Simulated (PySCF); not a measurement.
# BLYP/def2-TZVP run of OCS (SMILES O=C=S)

Aim: the vertical ionisation energy of OCS at BLYP/def2-TZVP, from 2 runs. The job is set up through a Python script.

The results are computed with PySCF 2.14.0.

2 further runs of the same task are left out: 2 set aside as unsound or not needed. Runs told in other sessions of the task aren't counted.

**1. Starting point**

The species is OCS (3 atoms), meant as a singlet with charge 0. SMILES: `O=C=S`. The coordinates come from a GFN2-xTB relaxation.

Bond lengths: O1–C2 1.154 Å, C2–S3 1.538 Å. Angles: O1–C2–S3 179.7°.

**2. The energy at BLYP/def2-TZVP**

Input file job.py:

```python
from pyscf import gto, dft

mol = gto.M(
    atom='''
O      1.734183     1.290078     1.095210
C      0.175253     0.125289     0.110266
S     -1.909436    -1.415367    -1.205475
''',
    unit='bohr',
    charge=0,
    max_memory=1860,
    verbose=3,
    basis='def2-tzvp',
)

mf = dft.RKS(mol, xc='blyp')
mf.conv_tol = 1e-10
mf.grids.level = 5
mf.kernel()
if not mf.converged:
    mf = mf.newton().run(mf.mo_coeff, mf.mo_occ)

energy = mf.e_tot
print('E(%s) = %.9f' % ('BLYP', energy))
```

Started as:

```sh
OMP_NUM_THREADS=1 python job.py
```

What it wrote:

```text
converged SCF energy = -511.594449176557
E(BLYP) = -511.594449177
```

Wall time 10 s (1 thread of Arm Neoverse V1, shared host); peak memory 0.48 GiB.

**3. The doublet cation**

Input file run.py:

```python
from pyscf import gto, dft

mol = gto.M(
    atom='O 0.917690 0.682680 0.579560; C 0.092740 0.066300 0.058350; S -1.010430 -0.748980 -0.637910',
    basis='def2-tzvp',
    spin=1,
    max_memory=1860,
    verbose=4,
    charge=1,
)

mf = dft.UKS(mol, xc='blyp')
mf.conv_tol = 1e-10
mf.grids.level = 5
mf.kernel()
if not mf.converged:
    mf = mf.newton().run(mf.mo_coeff, mf.mo_occ)

energy = mf.e_tot
print('Final energy', energy)
```

Started as:

```sh
OMP_NUM_THREADS=1 python run.py
```

What it wrote:

```text
PySCF version 2.14.0

[INPUT] num. atoms = 3
[INPUT] num. electrons = 29
[INPUT] charge = 1
[INPUT] spin (= nelec alpha-beta = 2S) = 1
[INPUT] symmetry False subgroup None
[INPUT] Mole.unit = angstrom
[INPUT] Symbol           X                Y                Z      unit          X                Y                Z       unit  Magmom
[INPUT]  1 O      0.917690000000   0.682680000000   0.579560000000 AA    1.734182767252   1.290078230718   1.095209672753 Bohr   0.0
[INPUT]  2 C      0.092740000000   0.066300000000   0.058350000000 AA    0.175253200792   0.125288842059   0.110265519368 Bohr   0.0
[INPUT]  3 S     -1.010430000000  -0.748980000000  -0.637910000000 AA   -1.909435968044  -1.415367072777  -1.205475192121 Bohr   0.0

nuclear repulsion = 80.187879661178
number of shells = 35
number of NR pGTOs = 155
number of NR cGTOs = 99
basis = def2-tzvp
ecp = {}

******** <class 'pyscf.dft.uks.UKS'> ********
method = UKS
initial guess = minao
damping factor = 0
level_shift factor = 0
DIIS = <class 'pyscf.scf.diis.CDIIS'>
diis_start_cycle = 1
diis_space = 8
diis_damp = 0
SCF conv_tol = 1e-10
SCF conv_tol_grad = None
SCF max_cycles = 50
direct_scf = True
direct_scf_tol = 1e-13
number electrons alpha = 15  beta = 14
XC library pyscf.dft.libxc version 7.0.0
    S. Lehtola, C. Steigemann, M. J.T. Oliveira, and M. A.L. Marques.,  SoftwareX 7, 1–5 (2018)
XC functionals = blyp
    A. D. Becke.,  Phys. Rev. A 38, 3098 (1988)
    C. Lee, W. Yang, and R. G. Parr.,  Phys. Rev. B 37, 785 (1988)
    B. Miehlich, A. Savin, H. Stoll, and H. Preuss.,  Chem. Phys. Lett. 157, 200 (1989)
radial grids:
    Treutler-Ahlrichs [JCP 102, 346 (1995); DOI:10.1063/1.469408] (M4) radial grids

becke partition: Becke, JCP 88, 2547 (1988); DOI:10.1063/1.454033
pruning grids: <function nwchem_prune>
grids dens level: 5
symmetrized grids: False
atomic radii adjust function: <function treutler_atomic_radii_adjust>
small_rho_cutoff = 0
Set gradient conv threshold to 1e-05
tot grids = 129008
init E= -512.048228094696
[... the frontier-level lines of each cycle are left out ...]



cycle= 1 E= -511.0670568267  delta_E= 0.981  |g|= 0.526  |ddm|= 1.36
cycle= 2 E= -508.041682605907  delta_E= 3.03  |g|= 2.36  |ddm|= 1.42
cycle= 3 E= -511.167910528467  delta_E= -3.13  |g|= 0.165  |ddm|=  1.3
cycle= 4 E= -511.145401535567  delta_E= 0.0225  |g|= 0.26  |ddm|= 0.301
cycle= 5 E= -511.186094072314  delta_E= -0.0407  |g|= 0.0211  |ddm|= 0.177
cycle= 6 E= -511.186271303509  delta_E= -0.000177  |g|= 0.00635  |ddm|= 0.015
cycle= 7 E= -511.186286853525  delta_E= -1.56e-05  |g|= 0.00216  |ddm|= 0.00493
cycle= 8 E= -511.186290293384  delta_E= -3.44e-06  |g|= 0.000637  |ddm|= 0.00232
cycle= 9 E= -511.186290567697  delta_E= -2.74e-07  |g|= 0.000327  |ddm|= 0.000626
cycle= 10 E= -511.186290612324  delta_E= -4.46e-08  |g|= 0.000153  |ddm|= 0.000188
cycle= 11 E= -511.186290625737  delta_E= -1.34e-08  |g|= 3.06e-05  |ddm|= 0.000134
cycle= 12 E= -511.18629062624  delta_E= -5.03e-10  |g|= 7.8e-06  |ddm|= 2.75e-05
cycle= 13 E= -511.186290626255  delta_E= -1.51e-11  |g|= 6.22e-06  |ddm|= 9.47e-06
Extra cycle  E= -511.186290626157  delta_E= 9.8e-11  |g|= 1.47e-05  |ddm|= 1.41e-05
converged SCF energy = -511.186290626157  <S^2> = 0.75609952  2S+1 = 2.0060902
Final energy -511.186290626157
```

Run time: 20 s. Hardware: 1 thread of Arm Neoverse V1, shared host; peak memory 0.49 GiB.

**4. Outcome**

Level: BLYP/def2-TZVP.

```
                                          quantity          value
                         singlet OCS: total energy  -511.59445 Eh
                        singlet OCS: dipole moment         0.81 D
                          singlet OCS: HOMO energy       -7.30 eV
                          singlet OCS: LUMO energy       -1.63 eV
                        singlet OCS: HOMO–LUMO gap        5.67 eV
                      doublet cation: total energy  -511.18629 Eh
doublet cation: HOMO energy (highest over α and β)      -15.18 eV
 doublet cation: LUMO energy (lowest over α and β)      -14.93 eV
                              doublet cation: ⟨S²⟩          0.756
vertical ionisation energy (to the doublet cation)      11.107 eV
```

Removing an electron at fixed nuclei costs 11.11 eV (1072 kJ/mol). −ε(HOMO) before ionisation, 7.30 eV, is 3.81 eV below this ionisation energy.
